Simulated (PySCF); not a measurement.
# CS2 (carbon disulfide): BLYP/cc-pVTZ

Aim: the vertical singlet–triplet gap of CS2 (carbon disulfide) at BLYP/cc-pVTZ, from 2 runs. Input form: a Python script.

The calculation is run with PySCF 2.14.0.

2 further runs of the same task are left out: 2 set aside as unsound or not needed. Runs told in other sessions of the task aren't counted.

**Experimental background.**

Electron diffraction from laser-aligned molecules in a helium-seeded jet, at a rotational temperature near 30 K, gives a C–S distance of $1.53 \pm 0.03$ Å and an S–S distance of $3.11 \pm 0.03$ Å, consistent with the electronic ground state [1]. Twice the first equals the second within the errors, as a linear molecule requires.

Infrared spectroscopy places the antisymmetric stretch of $^{13}\mathrm{CS_2}$, formed in an irradiated ice of $^{13}\mathrm{C}^{18}\mathrm{O}$ and $\mathrm{CS_2}$ at 7 K, at $1468\ \mathrm{cm^{-1}}$ [2]. The heavier carbon alone lowers this mode by roughly $50\ \mathrm{cm^{-1}}$.

Ultraviolet absorption of jet-cooled vapour, quoted from earlier work, gives $392\ \mathrm{cm^{-1}}$ for the symmetric stretch and $426\ \mathrm{cm^{-1}}$ for the bend of the bent excited state $^1B_2(^1\Sigma_u^+)$ [3]. Quantum beats in time-resolved photoelectron imaging give level spacings of $386 \pm 17$ and $424 \pm 17\ \mathrm{cm^{-1}}$ for the same modes [3], in agreement with absorption. An earlier two-photon study put the antisymmetric stretch of this state at $1567\ \mathrm{cm^{-1}}$ [3]. This value needs caution: the same band was not observed in one-photon absorption, and it exceeds the ground-state value although excitation weakens the bonds.

Hard X-ray photoelectron spectroscopy of the gas reaches states with two 1s holes on one atom and an electron promoted to an empty orbital. Relative to the neutral ground state, a peak at about $639.0 \pm 0.7$ eV is essentially C $1s^{-2}(7\sigma_g^*)$, and one at about $5148.0 \pm 0.7$ eV is assigned to S $1s^{-2}(5\pi^*)$, though it may comprise two states [4]. For the sulphur state, relativity raises the energy by far more than the quoted uncertainty.

Sources

[1] "Imaging of Alignment, Deformation and Dissociation of CS2 Molecules using Ultrafast Electron Diffraction" (2014, arXiv:1410.6429)
[2] "Ice origins of OCS and chemistry of CS2-bearing ice mantles" (2024, arXiv:2410.07736)
[3] "Excited-State Dynamics of CS2 Studied by Photoelectron Imaging with a Time Resolution of 22 fs" (2011, doi:10.1002/asia.201100458)
[4] "Cationic double K-hole pre-edge states of CS2 and SF6" (2017, doi:10.1038/s41598-017-13607-6)

The runs below aren't set against these values.

## 1. The structure to begin with

CS2: 3 atoms, total charge 0, spin state singlet. As SMILES, `S=C=S`. The coordinates come from a PBE0-D4/def2-TZVP relaxation.

Bond lengths: S1–C2 1.548 Å, C2–S3 1.548 Å. Angles: S1–C2–S3 180.0°.

## 2. The energy at BLYP/cc-pVTZ

Contents of input.py:

```python
from pyscf import gto, dft

mol = gto.Mole()
mol.atom = 'S 1.357000 -0.156000 0.729100; C -0.000000 -0.000000 -0.000000; S -1.357000 0.156000 -0.729100'
mol.basis = 'cc-pvtz'
mol.max_memory = 1860
mol.verbose = 4
mol.build()

calc0 = dft.RKS(mol)
calc0.xc = 'blyp'
calc0.grids.level = 5
calc0.conv_tol = 1e-10
calc0.kernel()
if not calc0.converged:
    calc0 = calc0.newton().run(calc0.mo_coeff, calc0.mo_occ)

e_tot = calc0.e_tot
print('E = %.10f Eh' % e_tot)
```

Started as:

```console
$ OMP_NUM_THREADS=1 python input.py
```

The log of the run:

```text
<dir> SyntaxWarning: invalid escape sequence '\W'
  S = {(paw_set(r)[0], bool(re.search(r"spin_orbit\W+true|paw_fr", str((r.get("files") or {}).get("input") or "")) or re.search("(?i)spin.orbit\W+(value\W+)?(true|yes)|value\W+spin-orbit", json.dumps(r.get("inputs"), default=str)))) for r in records}

PySCF version 2.14.0

[INPUT] num. atoms = 3
[INPUT] num. electrons = 38
[INPUT] charge = 0
[INPUT] spin (= nelec alpha-beta = 2S) = 0
[INPUT] symmetry False subgroup None
[INPUT] Mole.unit = angstrom
[INPUT] Symbol           X                Y                Z      unit          X                Y                Z       unit  Magmom
[INPUT]  1 S      1.357000000000  -0.156000000000   0.729100000000 AA    2.564358351035  -0.294797275432   1.377799317420 Bohr   0.0
[INPUT]  2 C      0.000000000000   0.000000000000   0.000000000000 AA    0.000000000000   0.000000000000   0.000000000000 Bohr   0.0
[INPUT]  3 S     -1.357000000000   0.156000000000  -0.729100000000 AA   -2.564358351035   0.294797275432  -1.377799317420 Bohr   0.0

nuclear repulsion = 109.366273437988
number of shells = 27
number of NR pGTOs = 160
number of NR cGTOs = 98
basis = cc-pvtz
ecp = {}

******** <class 'pyscf.dft.rks.RKS'> ********
method = RKS
initial guess = minao
damping factor = 0
level_shift factor = 0
DIIS = <class 'pyscf.scf.diis.CDIIS'>
diis_start_cycle = 1
diis_space = 8
diis_damp = 0
SCF conv_tol = 1e-10
SCF conv_tol_grad = None
SCF max_cycles = 50
direct_scf = True
direct_scf_tol = 1e-13
XC library pyscf.dft.libxc version 7.0.0
    S. Lehtola, C. Steigemann, M. J.T. Oliveira, and M. A.L. Marques.,  SoftwareX 7, 1–5 (2018)
XC functionals = blyp
    A. D. Becke.,  Phys. Rev. A 38, 3098 (1988)
    C. Lee, W. Yang, and R. G. Parr.,  Phys. Rev. B 37, 785 (1988)
    B. Miehlich, A. Savin, H. Stoll, and H. Preuss.,  Chem. Phys. Lett. 157, 200 (1989)
radial grids:
    Treutler-Ahlrichs [JCP 102, 346 (1995); DOI:10.1063/1.469408] (M4) radial grids

becke partition: Becke, JCP 88, 2547 (1988); DOI:10.1063/1.454033
pruning grids: <function nwchem_prune>
grids dens level: 5
symmetrized grids: False
atomic radii adjust function: <function treutler_atomic_radii_adjust>
small_rho_cutoff = 0
Set gradient conv threshold to 1e-05
Initial guess from minao.
tot grids = 129080
init E= -834.930522778061
  HOMO = -0.267836940300714  LUMO = -0.116140076093277  gap/eV = 4.12788
cycle= 1 E= -834.528203198867  delta_E= 0.402  |g|= 0.191  |ddm|= 1.86
  HOMO = -0.21928370401515  LUMO = -0.0671747206462654  gap/eV = 4.13910
cycle= 2 E= -834.513067030379  delta_E= 0.0151  |g|= 0.292  |ddm|= 0.334
  HOMO = -0.235945389199691  LUMO = -0.0952363453007123  gap/eV = 3.82889
cycle= 3 E= -834.530710383015  delta_E= -0.0176  |g|= 0.166  |ddm|= 0.232
  HOMO = -0.24336109802207  LUMO = -0.0952111058884708  gap/eV = 4.03137
cycle= 4 E= -834.53776195012  delta_E= -0.00705  |g|= 0.0159  |ddm|= 0.0872
  HOMO = -0.241591584539768  LUMO = -0.0938252006334603  gap/eV = 4.02093
cycle= 5 E= -834.537807503017  delta_E= -4.56e-05  |g|= 0.000411  |ddm|= 0.013
  HOMO = -0.241547789754685  LUMO = -0.0937747390513538  gap/eV = 4.02111
cycle= 6 E= -834.537807536918  delta_E= -3.39e-08  |g|= 3.77e-05  |ddm|= 0.000306
  HOMO = -0.241556472941865  LUMO = -0.0937826584153696  gap/eV = 4.02113
cycle= 7 E= -834.537807537278  delta_E= -3.6e-10  |g|= 7.25e-06  |ddm|= 4.58e-05
  HOMO = -0.241555834645015  LUMO = -0.0937816698768673  gap/eV = 4.02114
cycle= 8 E= -834.537807537288  delta_E= -9.55e-12  |g|= 2.05e-06  |ddm|= 6.1e-06
  HOMO = -0.241555763322034  LUMO = -0.0937813582667426  gap/eV = 4.02115
Extra cycle  E= -834.537807537278  delta_E= 9.55e-12  |g|= 6.5e-06  |ddm|= 4.34e-06
converged SCF energy = -834.537807537278
E = -834.5378075373 Eh
```

It took 9.3 s on 1 thread of Arm Neoverse V1, shared host; peak memory 0.48 GiB.

## 3. The triplet

Contents of calc.py:

```python
from pyscf import gto, dft

mol = gto.Mole()
mol.atom = '''
S    1.357000  -0.156000   0.729100
C    0.000000   0.000000   0.000000
S   -1.357000   0.156000  -0.729100
'''
mol.max_memory = 1860
mol.spin = 2
mol.charge = 0
mol.basis = 'cc-pvtz'
mol.verbose = 4
mol.build()

mf = dft.UKS(mol)
mf.xc = 'blyp'
mf.conv_tol = 1e-10
mf.grids.level = 5
mf.kernel()
if not mf.converged:
    mf = mf.newton().run(mf.mo_coeff, mf.mo_occ)

e_final = mf.e_tot
print('E = %.10f Eh' % e_final)
```

Started as:

```console
$ OMP_NUM_THREADS=1 python calc.py
```

The log of the run:

```text
<dir> SyntaxWarning: invalid escape sequence '\W'
  S = {(paw_set(r)[0], bool(re.search(r"spin_orbit\W+true|paw_fr", str((r.get("files") or {}).get("input") or "")) or re.search("(?i)spin.orbit\W+(value\W+)?(true|yes)|value\W+spin-orbit", json.dumps(r.get("inputs"), default=str)))) for r in records}

PySCF version 2.14.0

[INPUT] num. atoms = 3
[INPUT] num. electrons = 38
[INPUT] charge = 0
[INPUT] spin (= nelec alpha-beta = 2S) = 2
[INPUT] symmetry False subgroup None
[INPUT] Mole.unit = angstrom
[INPUT] Symbol           X                Y                Z      unit          X                Y                Z       unit  Magmom
[INPUT]  1 S      1.357000000000  -0.156000000000   0.729100000000 AA    2.564358351035  -0.294797275432   1.377799317420 Bohr   0.0
[INPUT]  2 C      0.000000000000   0.000000000000   0.000000000000 AA    0.000000000000   0.000000000000   0.000000000000 Bohr   0.0
[INPUT]  3 S     -1.357000000000   0.156000000000  -0.729100000000 AA   -2.564358351035   0.294797275432  -1.377799317420 Bohr   0.0

nuclear repulsion = 109.366273437988
number of shells = 27
number of NR pGTOs = 160
number of NR cGTOs = 98
basis = cc-pvtz
ecp = {}

******** <class 'pyscf.dft.uks.UKS'> ********
method = UKS
initial guess = minao
damping factor = 0
level_shift factor = 0
DIIS = <class 'pyscf.scf.diis.CDIIS'>
diis_start_cycle = 1
diis_space = 8
diis_damp = 0
SCF conv_tol = 1e-10
SCF conv_tol_grad = None
SCF max_cycles = 50
direct_scf = True
direct_scf_tol = 1e-13
number electrons alpha = 20  beta = 18
XC library pyscf.dft.libxc version 7.0.0
    S. Lehtola, C. Steigemann, M. J.T. Oliveira, and M. A.L. Marques.,  SoftwareX 7, 1–5 (2018)
XC functionals = blyp
    A. D. Becke.,  Phys. Rev. A 38, 3098 (1988)
    C. Lee, W. Yang, and R. G. Parr.,  Phys. Rev. B 37, 785 (1988)
    B. Miehlich, A. Savin, H. Stoll, and H. Preuss.,  Chem. Phys. Lett. 157, 200 (1989)
radial grids:
    Treutler-Ahlrichs [JCP 102, 346 (1995); DOI:10.1063/1.469408] (M4) radial grids

becke partition: Becke, JCP 88, 2547 (1988); DOI:10.1063/1.454033
pruning grids: <function nwchem_prune>
grids dens level: 5
symmetrized grids: False
atomic radii adjust function: <function treutler_atomic_radii_adjust>
small_rho_cutoff = 0
Set gradient conv threshold to 1e-05
tot grids = 129080
init E= -834.930522778061

[... the frontier-level lines of each cycle are left out ...]



cycle= 1 E= -834.363613942807  delta_E= 0.567  |g|= 0.25  |ddm|= 1.49


cycle= 2 E= -834.220195650683  delta_E= 0.143  |g|= 0.554  |ddm|= 1.59


cycle= 3 E= -834.391642390594  delta_E= -0.171  |g|= 0.0862  |ddm|= 0.417


cycle= 4 E= -834.395352051092  delta_E= -0.00371  |g|= 0.0858  |ddm|= 1.29


cycle= 5 E= -834.408354421315  delta_E= -0.013  |g|= 0.0269  |ddm|= 0.648


cycle= 6 E= -834.408551189996  delta_E= -0.000197  |g|= 0.0217  |ddm|= 0.0063


cycle= 7 E= -834.408925085814  delta_E= -0.000374  |g|= 0.00429  |ddm|= 0.0319


cycle= 8 E= -834.408936136971  delta_E= -1.11e-05  |g|= 0.000573  |ddm|= 0.00725


cycle= 9 E= -834.408936323738  delta_E= -1.87e-07  |g|= 0.000169  |ddm|= 0.000539


cycle= 10 E= -834.408936350525  delta_E= -2.68e-08  |g|= 3.99e-05  |ddm|= 0.000245


cycle= 11 E= -834.408936351796  delta_E= -1.27e-09  |g|= 2.86e-05  |ddm|= 5.95e-05


cycle= 12 E= -834.408936352222  delta_E= -4.26e-10  |g|= 8.66e-06  |ddm|= 2.46e-05


cycle= 13 E= -834.408936352276  delta_E= -5.34e-11  |g|= 3.64e-06  |ddm|= 4.3e-05


Extra cycle  E= -834.408936352274  delta_E= 1.36e-12  |g|= 4.35e-06  |ddm|= 3.31e-05
converged SCF energy = -834.408936352274  <S^2> = 2.0049082  2S+1 = 3.0032704
E = -834.4089363523 Eh
```

Run time: 22 s. Hardware: 1 thread of Arm Neoverse V1, shared host; peak memory 0.49 GiB.

## 4. Summary of results

Level: BLYP/cc-pVTZ.

| quantity | value |
| --- | --- |
| singlet: total energy | -834.53781 Eh |
| singlet: dipole moment | 0.00 D |
| singlet: HOMO energy | -6.57 eV |
| singlet: LUMO energy | -2.55 eV |
| singlet: HOMO–LUMO gap | 4.02 eV |
| triplet: total energy | -834.40894 Eh |
| triplet: dipole moment | 0.00 D |
| triplet: HOMO energy (highest over α and β) | -3.04 eV |
| triplet: ⟨S²⟩ | 2.005 |
| vertical energy of the triplet above the singlet | 3.507 eV |

At this shape the triplet lies 3.51 eV (338 kJ/mol) above the singlet. Mulliken charges (triplet) run from -0.19 on C2 to +0.09 on S1; they depend strongly on the basis.
